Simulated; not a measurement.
With DFT-r²SCAN+D4 with PAW potentials, ZrS₂ in the CdI2 type structure (P-3m1) relaxes to a = 3.680 Å, c = 5.933 Å. Zr has 6 nearest neighbours from 2.57 Å (octahedral); S has 3 nearest neighbours from 2.57 Å (trigonal pyramidal). Its formation energy from the elements is -1.81 eV/atom, with no fitted shifts.

It is gapped at this level: 1.26 eV (indirect). The valence maximum lies on the K–Γ line, 83 % of the way from K and the conduction minimum at L (3 equivalent valleys). The screened hybrid HSE06 puts the gap at 1.75 eV. Gap from r²SCAN+D4 with spin–orbit coupling: 1.25 eV. The electron mass is 0.33, 1.0, 2.7 mₑ (principal values).

An equation-of-state fit gives a bulk modulus of 23.3 GPa. Bader charges are Zr +2.20, S -1.10 e.

Measured, for comparison: gap (eV) 1.70 [fundamental, indirect; temperature not stated; as given in Miłosz Rybak, Tomasz Woźniak, Magdalena Birowska et al., Nanomaterials (2022), arXiv:2210.12074] against 1.26 (1.25 with spin–orbit coupling); HSE06 1.75; a (Å) 3.662 [temperature not stated; as given in Torbjörn Björkman, The Journal of Chemical Physics (2014), arXiv:1406.2436] against 3.680; c (Å) 5.805 [temperature not stated; as given in Torbjörn Björkman, The Journal of Chemical Physics (2014), arXiv:1406.2436] against 5.933. The calculation is for a static lattice.

The r²SCAN+D4 relaxation kept the symmetry of its start. The run is not spin-polarised. The references are the lowest solids computed at this level, not always the standard phases. Scalar-relativistic: spin–orbit coupling is off unless named, which matters more the heavier the elements.

Potentials: the later of the program's two PAW sets.
